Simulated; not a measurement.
# Al₂H₂ (singlet): wave-function methods side by side at distance Al1–Al2 = 2.964 Å, cc-pVDZ, part 2 of 2

Gaussian basis; cc-pVDZ, core rule «outside noble gas», up to 10 orbitals frozen.

## 9. CCSDTQ on RHF

in.yaml

```yaml
crystal:
  periodic: [false, false, false]
  atoms:
    - {symbol: Al, position_ang: [0.000000, -0.172688, 1.471904]}
    - {symbol: Al, position_ang: [0.000000, 0.172688, -1.471904]}
    - {symbol: H, position_ang: [0.000000, 1.124714, 2.446031]}
    - {symbol: H, position_ang: [0.000000, -1.124714, -2.446031]}
basis:
  gaussian: {orbitals: cc-pVDZ}
magnetization: {spin_polarized: false}
correlation: {method: ccsdtq, electrons: outside_noble_gas}
```

The run is started by

```console
$ dft run in.yaml --threads 2 --pin off --events-out ev --progress --plain --max-ram 16896MiB --backend cuda --devices 0, --max-vram 18GiB
```

The log of the run, shortened:

```text
Functional definition: HF
  name "HF"
  cite "Fock, Z. Phys. 61, 126 (1930) doi:10.1007/BF01340294"
  parent pbe
[...]
862 factors; integrals over basis functions are off by at most 1.5e-7 eV
[...]
mean field -13195.23336211 eV, -484.9158820073 hartree, gradient 2.0e-6 eV, S^2 0.000000; 0 other end points of the search recorded, 0 dependent functions left out; unrestricted orbitals would lower it
10 core orbitals not correlated: weight in the atoms' cores, before any rotation towards them, 1.000 or more for the frozen orbitals, at most 0.000 for the correlated occupied ones
reference -13195.23336211 eV, -484.9158820073 hartree; 4, 4 occupied and 32, 32 virtual orbitals, 862 factors
second order -3.07388064 eV of doubles, -0.00000000 eV of singles
cycle   1  -3.78593857 eV  change   -7.1e-1 eV  update   1.0e-1
[...]
cycle  21  -4.34569928 eV  change   -7.1e-7 eV  update   3.2e-7
Total energy: -13199.57906140 eV, -485.0755835102 hartree
```

Run time: 4.1 s. Hardware: 1 × H100 (card shared with other runs) with 2 threads of AMD EPYC 7R13, shared host; peak host memory 0.85 GiB.

From the report: correlation -4.3457 eV; T1 0.026; largest double amplitude 0.23.

## 10. CASSCF and MRCISD+Q, 2 electrons in 2 orbitals

Changes to in.yaml since step 9:

```diff
@@ -9,3 +9,2 @@
   gaussian: {orbitals: cc-pVDZ}
-magnetization: {spin_polarized: false}
-correlation: {method: ccsdtq, electrons: outside_noble_gas}
+correlation: {method: fic_mrcisd_q, electrons: outside_noble_gas, active_space: {window: {electrons: 2, orbitals: 2}}}
```

The run is started by

```console
$ dft run in.yaml --threads 1 --pin off --events-out ev --progress --plain --max-ram 2816MiB --backend cpu
```

The log of the run, shortened:

```text
Functional definition: HF
  name "HF"
  cite "Fock, Z. Phys. 61, 126 (1930) doi:10.1007/BF01340294"
  parent pbe
[...]
448 factors; integrals over basis functions are off by at most 1.1e-3 eV
[...]
mean field -13195.23333751 eV, -484.9158811031 hartree, gradient 1.9e-6 eV, S^2 0.000000; 0 other end points of the search recorded, 0 dependent functions left out; unrestricted orbitals would lower it
reference -13195.23333751 eV, -484.9158811031 hartree; 14, 14 occupied and 32, 32 virtual orbitals, 448 factors
state -13195.81280151 eV, -484.9371760123 hartree
contracted CI cycle   1: correlation 0.00000000 eV, 0.0000000000 hartree, residual 1.18e1 eV
contracted CI cycle   2: correlation -3.24829311 eV, -0.1193725699 hartree, residual 1.95e0 eV
contracted CI cycle   3: correlation -3.36425925 eV, -0.1236342471 hartree, residual 6.34e-1 eV
[...]
contracted CI cycle   4: correlation -3.46799444 eV, -0.1274464451 hartree, residual 3.94e-1 eV
contracted CI cycle   5: correlation -3.47384306 eV, -0.1276613777 hartree, residual 1.76e-1 eV
contracted CI cycle   6: correlation -3.47496039 eV, -0.1277024388 hartree, residual 8.60e-2 eV
contracted CI cycle   7: correlation -3.47517637 eV, -0.1277103759 hartree, residual 3.14e-2 eV
contracted CI cycle   8: correlation -3.47520509 eV, -0.1277114314 hartree, residual 1.13e-2 eV
contracted CI cycle   9: correlation -3.47520898 eV, -0.1277115743 hartree, residual 4.11e-3 eV
contracted CI cycle  10: correlation -3.47520952 eV, -0.1277115943 hartree, residual 1.79e-3 eV
contracted CI cycle  11: correlation -3.47520962 eV, -0.1277115980 hartree, residual 7.59e-4 eV
state -13195.63086449 eV, -484.9304899501 hartree; corrected -13199.56336566 eV, -485.0750067027 hartree
state -13195.81280151 eV, -484.9371760123 hartree; corrected -13199.57136164 eV, -485.0753005495 hartree
Total energy: -13199.57136164 eV, -485.0753005495 hartree
```

Run time: 1.2 s. Hardware: 1 thread of AMD EPYC 7R13, shared host.

From the report: 2 determinants; active occupations 1.81, 0.19.

## 11. CASSCF and NEVPT2, 2 electrons in 2 orbitals

Changes to in.yaml since step 10:

```diff
@@ -9,2 +9,2 @@
   gaussian: {orbitals: cc-pVDZ}
-correlation: {method: fic_mrcisd_q, electrons: outside_noble_gas, active_space: {window: {electrons: 2, orbitals: 2}}}
+correlation: {method: sc_nevpt2, electrons: outside_noble_gas, active_space: {window: {electrons: 2, orbitals: 2}}}
```

The command is unchanged.

The log of the run, shortened:

```text
Functional definition: HF
  name "HF"
  cite "Fock, Z. Phys. 61, 126 (1930) doi:10.1007/BF01340294"
  parent pbe
[...]
448 factors; integrals over basis functions are off by at most 1.1e-3 eV
[...]
mean field -13195.23333751 eV, -484.9158811031 hartree, gradient 1.9e-6 eV, S^2 0.000000; 0 other end points of the search recorded, 0 dependent functions left out; unrestricted orbitals would lower it
reference -13195.23333751 eV, -484.9158811031 hartree; 14, 14 occupied and 32, 32 virtual orbitals, 448 factors
state -13195.81280151 eV, -484.9371760123 hartree
state -13195.81280151 eV, -484.9371760123 hartree; corrected -13198.51930552 eV, -485.0366382002 hartree
state -13195.63086449 eV, -484.9304899501 hartree
state -13195.63086449 eV, -484.9304899501 hartree; corrected -13198.28834344 eV, -485.0281505004 hartree
state -13195.81280151 eV, -484.9371760123 hartree; corrected -13198.51930552 eV, -485.0366382002 hartree
Total energy: -13198.51930552 eV, -485.0366382002 hartree
```

Wall time 0.85 s (1 thread of AMD EPYC 7R13, shared host).

From the report: 2 determinants; active occupations 1.81, 0.19.

## 12. CASSCF and MRCISD+Q, 8 electrons in 10 orbitals

Changes to in.yaml since step 11:

```diff
@@ -9,2 +9,2 @@
   gaussian: {orbitals: cc-pVDZ}
-correlation: {method: sc_nevpt2, electrons: outside_noble_gas, active_space: {window: {electrons: 2, orbitals: 2}}}
+correlation: {method: fic_mrcisd_q, electrons: outside_noble_gas, active_space: {window: {electrons: 8, orbitals: 10}, shells: [{species: Al, l: s, shell: 3}, {species: Al, l: p, shell: 3}, {species: H, l: s, shell: 1}]}}
```

The run is started by

```console
$ dft run in.yaml --threads 2 --pin off --events-out ev --progress --plain --max-ram 16896MiB --backend cuda --devices 0, --max-vram 18GiB
```

The log of the run, shortened:

```text
Functional definition: HF
  name "HF"
  cite "Fock, Z. Phys. 61, 126 (1930) doi:10.1007/BF01340294"
  parent pbe
[...]
862 factors; integrals over basis functions are off by at most 1.5e-7 eV
[...]
mean field -13195.23336211 eV, -484.9158820073 hartree, gradient 2.0e-6 eV, S^2 0.000000; 0 other end points of the search recorded, 0 dependent functions left out; unrestricted orbitals would lower it
reference -13195.23336211 eV, -484.9158820073 hartree; 14, 14 occupied and 32, 32 virtual orbitals, 862 factors
state -13197.57391998 eV, -485.0018959224 hartree
contracted CI cycle   1: correlation 0.00000000 eV, 0.0000000000 hartree, residual 9.13e0 eV
contracted CI cycle   2: correlation -1.75784842 eV, -0.0645997380 hartree, residual 2.08e0 eV
contracted CI cycle   3: correlation -1.85960568 eV, -0.0683392484 hartree, residual 5.59e-1 eV
contracted CI cycle   4: correlation -1.86581273 eV, -0.0685673530 hartree, residual 1.43e-1 eV
contracted CI cycle   5: correlation -1.86622293 eV, -0.0685824276 hartree, residual 3.80e-2 eV
contracted CI cycle   6: correlation -1.86625549 eV, -0.0685836242 hartree, residual 1.16e-2 eV
contracted CI cycle   7: correlation -1.86625834 eV, -0.0685837290 hartree, residual 3.15e-3 eV
contracted CI cycle   8: correlation -1.86625856 eV, -0.0685837371 hartree, residual 9.46e-4 eV
state -13197.57391998 eV, -485.0018959224 hartree; corrected -13199.54271697 eV, -485.0742478772 hartree
Total energy: -13199.54271697 eV, -485.0742478772 hartree
Checks for a lower state left out: starts, orbital_swaps
```

Wall time 5 s (1 × H100 (card shared with other runs) with 2 threads of AMD EPYC 7R13, shared host); peak host memory 0.88 GiB.

From the report: 11,124 determinants; active occupations 1.98, 1.98, 1.92, 1.81, 0.14, 0.06, 0.04, 0.03, 0.02, 0.02.

## 13. CASSCF and NEVPT2, 8 electrons in 10 orbitals

in.yaml

```yaml
crystal:
  periodic: [false, false, false]
  atoms:
    - {symbol: Al, position_ang: [0.000000, -0.172688, 1.471904]}
    - {symbol: Al, position_ang: [0.000000, 0.172688, -1.471904]}
    - {symbol: H, position_ang: [0.000000, 1.124714, 2.446031]}
    - {symbol: H, position_ang: [0.000000, -1.124714, -2.446031]}
basis:
  gaussian: {orbitals: cc-pVDZ}
correlation: {method: sc_nevpt2, electrons: outside_noble_gas, active_space: {window: {electrons: 8, orbitals: 10}, shells: [{species: Al, l: s, shell: 3}, {species: Al, l: p, shell: 3}, {species: H, l: s, shell: 1}]}}
```

The command is unchanged.

The log of the run:

```text
Functional definition: HF
  name "HF"
  cite "Fock, Z. Phys. 61, 126 (1930) doi:10.1007/BF01340294"
  parent pbe
  exchange = exact_x
  correlation = 0
862 factors; integrals over basis functions are off by at most 1.5e-7 eV
mean field evaluation 1: about -13194.6466 eV, gradient 8.5e0 eV
mean field evaluation 2: about -13194.6482 eV, gradient 8.5e0 eV
mean field evaluation 4: about -13195.2287 eV, gradient 5.9e-1 eV
mean field evaluation 8: about -13195.2334 eV, gradient 6.3e-4 eV
mean field -13195.23336211 eV, -484.9158820073 hartree, gradient 2.0e-6 eV, S^2 0.000000; 0 other end points of the search recorded, 0 dependent functions left out; unrestricted orbitals would lower it
reference -13195.23336211 eV, -484.9158820073 hartree; 14, 14 occupied and 32, 32 virtual orbitals, 862 factors
state -13197.57391998 eV, -485.0018959224 hartree
state -13197.57391998 eV, -485.0018959224 hartree; corrected -13198.85121309 eV, -485.0488355783 hartree
Total energy: -13198.85121309 eV, -485.0488355783 hartree
Checks for a lower state left out: starts, orbital_swaps
```

Wall time 3.4 s (1 × H100 (card shared with other runs) with 2 threads of AMD EPYC 7R13, shared host); peak host memory 0.8 GiB.

From the report: 11,124 determinants; active occupations 1.98, 1.98, 1.92, 1.81, 0.14, 0.06, 0.04, 0.03, 0.02, 0.02.

## 14. Natural occupations

Natural occupations of the CASSCF valence state about the gap (report; correlated orbitals 1 to 10): 1.978, 1.978, 1.925, 1.809, 0.136, 0.064, 0.043, 0.026, 0.022, 0.020. The count of effectively unpaired electrons, Σ n²(2 − n)², is 0.24; a single determinant of this spin has 0.

## 15. Misses and costs

The yardstick is RCCSDTQ, where the cluster series has nearly closed. Rows without a time are mean-field rows or come out of runs for another level: lower rungs of the coupled-cluster runs, CASSCF and MRCISD of the multireference runs, or the Hartree-Fock search.

Differences are taken before rounding.

| method | energy from the lowest RHF (meV) | from RCCSDTQ (meV) | time |
| --- | --- | --- | --- |
| RHF | 0.0 | +4345.7 |  |
| UHF | -275.1 | +4070.6 |  |
| RMP2 | -3073.8 | +1271.9 |  |
| UMP2 | -2880.2 | +1465.6 |  |
| CISD | -3801.9 | +543.8 | 0.64 s |
| RCCSD | -4165.1 | +180.6 |  |
| UCCSD | -4101.8 | +243.9 |  |
| RCCSD(T) | -4295.2 | +50.5 | 0.4 s |
| UCCSD(T) | -4250.5 | +95.2 | 2.5 s |
| BCCD(T) | -4295.2 | +50.5 | 0.55 s |
| RCCSDT | -4335.5 | +10.3 |  |
| UCCSDT | -4329.1 | +16.6 |  |
| RCCSDT(Q) | -4344.2 | +1.5 | 2.3 s |
| UCCSDT(Q) | -4343.4 | +2.3 | 12 s |
| RCCSDTQ | -4345.7 | 0 | 4.1 s (GPU) |
| CASSCF pair | -579.5 | +3766.3 |  |
| NEVPT2 pair | -3286.0 | +1059.8 | 0.85 s |
| MRCISD pair | -3959.3 | +386.4 |  |
| MRCISD+Q pair | -4338.0 | +7.7 | 1.2 s |
| CASSCF valence | -2340.6 | +2005.1 |  |
| NEVPT2 valence | -3617.9 | +727.8 | 3.4 s (GPU) |
| MRCISD valence | -4206.8 | +138.9 |  |
| MRCISD+Q valence | -4309.4 | +36.3 | 5 s (GPU) |

Some runs used a GPU and others CPU threads alone; cost is compared among the CPU runs only.

Among the levels timed on like hardware, those that no quicker one beats, quickest first: RCCSD(T) (0.4 s, +50.5 meV); BCCD(T) (0.55 s, +50.5 meV); MRCISD+Q pair (1.2 s, +7.7 meV); RCCSDT(Q) (2.3 s, +1.5 meV).

## 16. Summary of results

This closing draws on all 2 parts.

| quantity | value |
| --- | --- |
| RCCSDTQ from the RHF energy | -4.3457 eV |
| RMP2 from RCCSDTQ | +1271.9 meV |
| UMP2 from RCCSDTQ | +1465.6 meV |
| RCCSD from RCCSDTQ | +180.6 meV |
| RCCSD(T) from RCCSDTQ | +50.5 meV |
| UCCSD(T) from RCCSDTQ | +95.2 meV |
| RCCSDT(Q) from RCCSDTQ | +1.5 meV |
| UCCSDT(Q) from RCCSDTQ | +2.3 meV |
| NEVPT2 pair from RCCSDTQ | +1059.8 meV |
| MRCISD+Q pair from RCCSDTQ | +7.7 meV |
| NEVPT2 valence from RCCSDTQ | +727.8 meV |
| levels within 1 kcal/mol (43 meV) | RCCSDT, UCCSDT, RCCSDT(Q), UCCSDT(Q), MRCISD+Q pair, MRCISD+Q valence |
| T1 diagnostic | 0.023 |
| effectively unpaired electrons | 0.24 |

**Reading.** RCCSD(T) lands +50.5 meV from the yardstick (1.2 % of the correlation energy). CCSD(T) misses by +50.5 meV on the restricted determinant and by +95.2 meV on the unrestricted one; the two need not hold the same state or core. The occupations show static correlation (0.24 effectively unpaired electrons where one determinant has 0). Of the multireference levels listed MRCISD+Q pair comes nearest in total energy (+7.7 meV), which doesn't show that its space is the better one. These misses are within one basis, not against nature.

For cost: RCCSDT(Q) gets within 1.5 meV in 2.3 s; the quickest level in the cost chart, RCCSD(T), takes 0.4 s and misses by 50.5 meV.
